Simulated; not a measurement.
### Question
ZrS$_{2}$ (CdI2 type, space group No. 164) is relaxed with the unnamed program at the r²SCAN level (PAW). What lattice parameters of the conventional cell result?

### Answer
a = 3.691 Å, c = 6.099 Å.

### Question
Give the free coordinates with the occupied sites.

### Answer
In one choice of origin and axes:

```
atom  site  symmetry       x       y       z
----  ----  --------  ------  ------  ------
Zr      1a      -3m.  0.0000  0.0000  0.0000
S       2d       3m.  0.3333  0.6667  0.2356
```

### Question
Is it a metal or does it have a gap at this level?

### Answer
A gap of 1.37 eV, indirect.

Measured, for comparison: gap (eV) 1.70 [fundamental, indirect; temperature not stated; as given in Miłosz Rybak, Tomasz Woźniak, Magdalena Birowska et al., Nanomaterials (2022), arXiv:2210.12074] against 1.37 (no spin–orbit coupling); a (Å) 3.662 [temperature not stated; as given in Torbjörn Björkman, The Journal of Chemical Physics (2014), arXiv:1406.2436] against 3.691; c (Å) 5.805 [temperature not stated; as given in Torbjörn Björkman, The Journal of Chemical Physics (2014), arXiv:1406.2436] against 6.099. The calculation is for a static lattice.

Space group P-3m1 (CdI2 type). The r²SCAN relaxation kept the symmetry of its start. The run is not spin-polarised. A crystal of weakly bound layers computed without a dispersion correction: the cell and the soft elastic constants depend strongly on that. Spin–orbit coupling is left out wherever it is not named.

Potentials: the earlier of the program's two PAW sets. The files were generated under PBE; for other functionals the program regenerates the frozen cores, and for LDA and PBEsol the local potential too.
